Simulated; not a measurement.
# SiNH3 (singlet): one geometry, many settings at distance Si1–H3 = 3.328 Å, part 2 of 2

Gaussian basis; the settings change from run to run. Earlier steps stand in the parts before.

## Step 6: CCSD on UHF/cc-pVDZ

Contents of in.yaml:

```yaml
crystal:
  periodic: [false, false, false]
  atoms:
    - {symbol: Si, position_ang: [0.000000, -0.120804, 0.618655]}
    - {symbol: N, position_ang: [0.000000, 0.009726, -1.083375]}
    - {symbol: H, position_ang: [0.000000, 3.170801, 1.109491]}
    - {symbol: H, position_ang: [0.000000, 0.865518, -1.616006]}
    - {symbol: H, position_ang: [0.000000, -0.805345, -1.676867]}
basis:
  gaussian: {orbitals: cc-pVDZ}
magnetization: {spin_polarized: true, initial_magnetization: 0}
correlation: {method: ccsd, electrons: outside_noble_gas}
scf: {omitted_lower_state_checks: [cluster_reference]}
```

Started as:

```
$ dft run in.yaml --threads 1 --pin off --events-out ev --progress --plain --max-ram 2393MiB
```

Standard output:

```text
Functional definition: HF
  name "HF"
  cite "Fock, Z. Phys. 61, 126 (1930) doi:10.1007/BF01340294"
  parent pbe
  exchange = exact_x
  correlation = 0
these checks for a lower state are left out or cut short: cluster_reference
451 factors; integrals over basis functions are off by at most 1.4e-3 eV
mean field evaluation 1: about -9383.6161 eV, gradient 2.0e1 eV
mean field evaluation 2: about -9383.6450 eV, gradient 2.0e1 eV
mean field evaluation 4: about -9386.6205 eV, gradient 1.7e0 eV
mean field evaluation 8: about -9386.6554 eV, gradient 1.2e-1 eV
mean field evaluation 16: about -9388.4649 eV, gradient 7.7e-1 eV
mean field evaluation 32: about -9388.4738 eV, gradient 1.1e-1 eV
mean field evaluation 64: about -9384.5650 eV, gradient 1.4e1 eV
mean field evaluation 96: about -9388.4738 eV, gradient 1.7e-1 eV
mean field -9388.47444683 eV, -345.0200721843 hartree, gradient 1.8e-6 eV, S^2 0.969319; 12 other end points of the search recorded, 0 dependent functions left out
6 core orbitals not correlated: weight in the atoms' cores, before any rotation towards them, 1.000 or more for the frozen orbitals, at most 0.000 for the correlated occupied ones
reference -9388.47444683 eV, -345.0200721843 hartree; 6, 6 occupied and 35, 35 virtual orbitals, 451 factors
second order -6.49761786 eV of doubles, -0.00000000 eV of singles
cycle   1  -6.88647883 eV  change   -3.9e-1 eV  update   8.0e-2
cycle   2  -7.14186366 eV  change   -2.6e-1 eV  update   3.1e-2
cycle   3  -7.21846618 eV  change   -7.7e-2 eV  update   1.9e-2
cycle   4  -7.21702123 eV  change    1.4e-3 eV  update   9.1e-3
cycle   5  -7.22083484 eV  change   -3.8e-3 eV  update   6.7e-3
cycle   6  -7.22462328 eV  change   -3.8e-3 eV  update   5.5e-3
cycle   7  -7.23044537 eV  change   -5.8e-3 eV  update   4.6e-3
cycle   8  -7.23912743 eV  change   -8.7e-3 eV  update   3.4e-3
cycle   9  -7.24381093 eV  change   -4.7e-3 eV  update   2.1e-3
cycle  10  -7.24590974 eV  change   -2.1e-3 eV  update   1.1e-3
cycle  11  -7.24652425 eV  change   -6.1e-4 eV  update   6.0e-4
cycle  12  -7.24665733 eV  change   -1.3e-4 eV  update   2.5e-4
cycle  13  -7.24654933 eV  change    1.1e-4 eV  update   1.5e-4
cycle  14  -7.24647509 eV  change    7.4e-5 eV  update   8.1e-5
cycle  15  -7.24648724 eV  change   -1.2e-5 eV  update   3.7e-5
cycle  16  -7.24649232 eV  change   -5.1e-6 eV  update   1.5e-5
WARN: the results are in doubt because among natural orbitals full CI differs from the method by -0.090 eV
Total energy: -9395.72093914 eV, -345.2863758651 hartree
In doubt: among natural orbitals full CI differs from the method by -0.090 eV
Checks for a lower state left out: cluster_reference
```

It took 2 s on 1 thread of Arm Neoverse V1, shared host.

From the report: ⟨S²⟩ of the determinant 0.969 (pure singlet: 0.00); correlation -7.2465 eV; T1 0.028; largest double amplitude 0.16. The determinant is far from a pure spin state, so its energy mixes those of several spin states (harmless only where they are near-degenerate, as at dissociation). Mind the lines of doubt at the end of the log.

## Step 7: HF/def2-SVP

in.yaml: that of step 6 with these lines changed.

```diff
@@ -9,5 +9,6 @@
 basis:
-  gaussian: {orbitals: cc-pVDZ}
+  gaussian: {orbitals: def2-SVP}
 magnetization: {spin_polarized: true, initial_magnetization: 0}
-correlation: {method: ccsd, electrons: outside_noble_gas}
-scf: {omitted_lower_state_checks: [cluster_reference]}
+hamiltonian: {xc: hf}
+accuracy: high
+output: {orbitals: {seedname: orbitals}}
```

Launched as before.

Standard output:

```text
Functional definition: HF
  name "HF"
  cite "Fock, Z. Phys. 61, 126 (1930) doi:10.1007/BF01340294"
  parent pbe
  exchange = exact_x
  correlation = 0
939 factors; integrals over basis functions are off by at most 3.7e-9 eV
mean field evaluation 1: about -9379.7929 eV, gradient 2.0e1 eV
mean field evaluation 2: about -9379.8259 eV, gradient 2.0e1 eV
mean field evaluation 4: about -9382.8723 eV, gradient 1.7e0 eV
mean field evaluation 8: about -9382.9096 eV, gradient 1.3e-1 eV
mean field evaluation 16: about -9382.9100 eV, gradient 1.7e-8 eV
mean field evaluation 32: about -9384.0137 eV, gradient 1.1e1 eV
mean field evaluation 64: about -9383.8197 eV, gradient 9.7e-1 eV
mean field evaluation 96: about -9384.5295 eV, gradient 3.0e0 eV
mean field evaluation 128: about -9382.9100 eV, gradient 2.2e-5 eV
mean field -9384.73032928 eV, -344.8824784025 hartree, gradient 7.6e-8 eV, S^2 0.967625; 3 other end points of the search recorded, 0 dependent functions left out
reference -9384.73032928 eV, -344.8824784025 hartree; 12, 12 occupied and 35, 35 virtual orbitals, 939 factors
Total energy: -9384.73032928 eV, -344.8824784025 hartree
```

It took 1.4 s on 1 thread of Arm Neoverse V1, shared host.

From the report: ⟨S²⟩ of the determinant 0.968 (pure singlet: 0.00). The determinant is far from a pure spin state, so its energy mixes those of several spin states (harmless only where they are near-degenerate, as at dissociation).

## Step 8: CCSD on RHF/def2-TZVP

in.yaml: that of step 7 with these lines changed.

```diff
@@ -9,6 +9,6 @@
 basis:
-  gaussian: {orbitals: def2-SVP}
-magnetization: {spin_polarized: true, initial_magnetization: 0}
-hamiltonian: {xc: hf}
+  gaussian: {orbitals: def2-TZVP}
+magnetization: {spin_polarized: false}
+correlation: {method: ccsd, electrons: valence}
 accuracy: high
-output: {orbitals: {seedname: orbitals}}
+scf: {omitted_lower_state_checks: [cluster_reference]}
```

The command is unchanged.

Standard output:

```text
Functional definition: HF
  name "HF"
  cite "Fock, Z. Phys. 61, 126 (1930) doi:10.1007/BF01340294"
  parent pbe
  exchange = exact_x
  correlation = 0
these checks for a lower state are left out or cut short: cluster_reference
1424 factors; integrals over basis functions are off by at most 3.9e-9 eV
mean field evaluation 1: about -9384.3385 eV, gradient 3.4e1 eV
mean field evaluation 2: about -9384.3437 eV, gradient 3.4e1 eV
mean field evaluation 4: about -9387.6182 eV, gradient 2.8e0 eV
mean field evaluation 8: about -9387.6565 eV, gradient 5.3e-4 eV
mean field evaluation 16: about -9387.6565 eV, gradient 2.4e-8 eV
mean field evaluation 32: about -9379.1735 eV, gradient 1.6e-8 eV
mean field -9387.65653340 eV, -344.9900144202 hartree, gradient 2.7e-8 eV, S^2 0.000000; 3 other end points of the search recorded, 0 dependent functions left out; unrestricted orbitals would lower it
6 core orbitals not correlated: weight in the atoms' cores, before any rotation towards them, 1.000 or more for the frozen orbitals, at most 0.000 for the correlated occupied ones
reference -9387.65653340 eV, -344.9900144202 hartree; 6, 6 occupied and 74, 74 virtual orbitals, 1424 factors
second order -8.74430593 eV of doubles, -0.00000000 eV of singles
cycle   1  -9.15844913 eV  change   -4.8e-1 eV  update   1.7e-1
cycle   2  -9.68414428 eV  change   -5.3e-1 eV  update   1.0e-1
cycle   3  -10.14811259 eV  change   -4.6e-1 eV  update   8.9e-2
cycle   4  -10.08508826 eV  change    6.3e-2 eV  update   3.0e-2
cycle   5  -10.10656508 eV  change   -2.1e-2 eV  update   1.6e-2
cycle   6  -10.13019770 eV  change   -2.4e-2 eV  update   6.2e-3
cycle   7  -10.12579401 eV  change    4.4e-3 eV  update   2.5e-3
cycle   8  -10.12594136 eV  change   -1.5e-4 eV  update   9.9e-4
cycle   9  -10.12702243 eV  change   -1.1e-3 eV  update   3.9e-4
cycle  10  -10.12680912 eV  change    2.1e-4 eV  update   1.5e-4
cycle  11  -10.12684867 eV  change   -4.0e-5 eV  update   5.8e-5
cycle  12  -10.12688390 eV  change   -3.5e-5 eV  update   3.1e-5
cycle  13  -10.12689248 eV  change   -8.6e-6 eV  update   1.1e-5
cycle  14  -10.12689770 eV  change   -5.2e-6 eV  update   5.0e-6
cycle  15  -10.12689800 eV  change   -2.9e-7 eV  update   1.6e-6
cycle  16  -10.12689758 eV  change    4.2e-7 eV  update   5.0e-7
cycle  17  -10.12689791 eV  change   -3.4e-7 eV  update   2.6e-7
cycle  18  -10.12689804 eV  change   -1.2e-7 eV  update   1.5e-7
cycle  19  -10.12689800 eV  change    4.1e-8 eV  update   6.7e-8
cycle  20  -10.12689776 eV  change    2.4e-7 eV  update   2.5e-7
cycle  21  -10.12689780 eV  change   -3.6e-8 eV  update   1.0e-7
cycle  22  -10.12689790 eV  change   -1.0e-7 eV  update   6.6e-8
cycle  23  -10.12689799 eV  change   -9.3e-8 eV  update   3.9e-8
cycle  24  -10.12689804 eV  change   -5.1e-8 eV  update   2.2e-8
cycle  25  -10.12689808 eV  change   -3.2e-8 eV  update   1.1e-8
cycle  26  -10.12689809 eV  change   -1.1e-8 eV  update   4.3e-9
cycle  27  -10.12689808 eV  change    3.5e-9 eV  update   1.3e-9
cycle  28  -10.12689808 eV  change  -3.1e-10 eV  update  5.5e-10
WARN: these amplitudes may be one of several solutions (largest doubles amplitude 0.50, level shift 0.21 eV)
Total energy: -9397.78343148 eV, -345.3621710606 hartree
Checks for a lower state left out: cluster_reference
```

Run time: 5.5 s. Hardware: 1 thread of Arm Neoverse V1, shared host; peak memory 0.39 GiB.

From the report: correlation -10.1269 eV; T1 0.083; largest double amplitude 0.50. The report flags that the cluster equations may have other roots.

## Step 9: CCSD(T) on RHF/def2-TZVP

in.yaml: that of step 8 with these lines changed.

```diff
@@ -11,4 +11,3 @@
 magnetization: {spin_polarized: false}
-correlation: {method: ccsd, electrons: valence}
-accuracy: high
-scf: {omitted_lower_state_checks: [cluster_reference]}
+correlation: {method: ccsd_t, electrons: outside_noble_gas}
+scf: {lower_state_search: full}
```

Same command.

Standard output:

```text
Functional definition: HF
  name "HF"
  cite "Fock, Z. Phys. 61, 126 (1930) doi:10.1007/BF01340294"
  parent pbe
  exchange = exact_x
  correlation = 0
566 factors; integrals over basis functions are off by at most 1.2e-3 eV
mean field evaluation 1: about -9384.3397 eV, gradient 3.4e1 eV
mean field evaluation 2: about -9384.3445 eV, gradient 3.4e1 eV
mean field evaluation 4: about -9387.6191 eV, gradient 2.8e0 eV
mean field evaluation 8: about -9387.6562 eV, gradient 2.1e-1 eV
mean field evaluation 16: about -9387.6565 eV, gradient 1.4e-6 eV
mean field evaluation 32: about -9379.1735 eV, gradient 1.8e-6 eV
mean field -9387.65652942 eV, -344.9900142742 hartree, gradient 1.4e-6 eV, S^2 0.000000; 3 other end points of the search recorded, 0 dependent functions left out; unrestricted orbitals would lower it
mean field evaluation 64: about -9389.1151 eV, gradient 2.2e0 eV
determinant -9387.65652942 eV, -344.9900142742 hartree, with singles and doubles -9397.76308854 eV, -345.3614234712 hartree
determinant -9379.17349135 eV, -344.6782683750 hartree, with no singles and doubles
mean field evaluation 96: about -9386.8732 eV, gradient 2.3e1 eV
mean field evaluation 128: about -9389.3187 eV, gradient 6.6e-1 eV
mean field evaluation 160: about -9365.4122 eV, gradient 6.6e1 eV
mean field evaluation 192: about -9386.9045 eV, gradient 4.6e0 eV
unrestricted determinant -9389.36589693 eV, -345.0528323714 hartree, S^2 0.9750
6 core orbitals not correlated: weight in the atoms' cores, before any rotation towards them, 1.000 or more for the frozen orbitals, at most 0.000 for the correlated occupied ones
reference -9387.65652942 eV, -344.9900142742 hartree; 6, 6 occupied and 74, 74 virtual orbitals, 566 factors
second order -8.74421632 eV of doubles, -0.00000000 eV of singles
cycle   1  -9.15843996 eV  change   -4.8e-1 eV  update   1.7e-1
cycle   2  -9.68414511 eV  change   -5.3e-1 eV  update   1.0e-1
cycle   3  -10.14810700 eV  change   -4.6e-1 eV  update   8.9e-2
cycle   4  -10.08508483 eV  change    6.3e-2 eV  update   3.0e-2
cycle   5  -10.10655828 eV  change   -2.1e-2 eV  update   1.6e-2
cycle   6  -10.13019492 eV  change   -2.4e-2 eV  update   6.2e-3
cycle   7  -10.12579202 eV  change    4.4e-3 eV  update   2.5e-3
cycle   8  -10.12593193 eV  change   -1.4e-4 eV  update   9.9e-4
cycle   9  -10.12701881 eV  change   -1.1e-3 eV  update   3.9e-4
cycle  10  -10.12680709 eV  change    2.1e-4 eV  update   1.5e-4
cycle  11  -10.12684414 eV  change   -3.7e-5 eV  update   5.8e-5
cycle  12  -10.12688319 eV  change   -3.9e-5 eV  update   3.2e-5
cycle  13  -10.12688915 eV  change   -6.0e-6 eV  update   1.1e-5
cycle  14  -10.12689602 eV  change   -6.9e-6 eV  update   4.8e-6
perturbative correction -0.70486366 eV, -0.0259032616 hartree
WARN: these amplitudes may be one of several solutions (largest doubles amplitude 0.50, level shift 0.21 eV)
Total energy: -9398.48828910 eV, -345.3880741002 hartree
```

Wall time 6.5 s (1 thread of Arm Neoverse V1, shared host).

From the report: correlation -10.8318 eV; T1 0.083; largest double amplitude 0.50. The report flags that the cluster equations may have other roots.

## Step 10: The runs in one table

 † marks a result that the program doubts.

```csv
level,correlated,functions,energy (eV),time
HF/cc-pVDZ,,47,-9388.4744,0.93 s
BCCD/def2-SVP (on r2SCAN orbitals) †,outside noble gas,47,-9391.8546,9.5 s
CCSDT on RHF/6-31G (relativity set) †,outside noble gas,28,-9407.1684,1.8 s
CISD/cc-pVDZ,all,47,-9394.4177,7.5 s
CCSD on UHF/cc-pVDZ †,outside noble gas,47,-9395.7209,2 s
HF/def2-SVP,,47,-9384.7303,1.4 s
CCSD on RHF/def2-TZVP †,valence,86,-9397.7834,5.5 s
CCSD(T) on RHF/def2-TZVP †,outside noble gas,86,-9398.4883,6.5 s
```

## Step 11: Outcome

This closing draws on all 2 parts.

```
quantity                                        value
    runs                                            8
quickest                           HF/cc-pVDZ, 0.93 s
 slowest  BCCD/def2-SVP (on r2SCAN orbitals) †, 9.5 s
```

What this shows: Total energies in different bases, with other cores or another treatment of relativity can't be set against each other. BCCD/def2-SVP (on r2SCAN orbitals) † took 10 times as long as HF/cc-pVDZ; the jobs differ in more than the method.
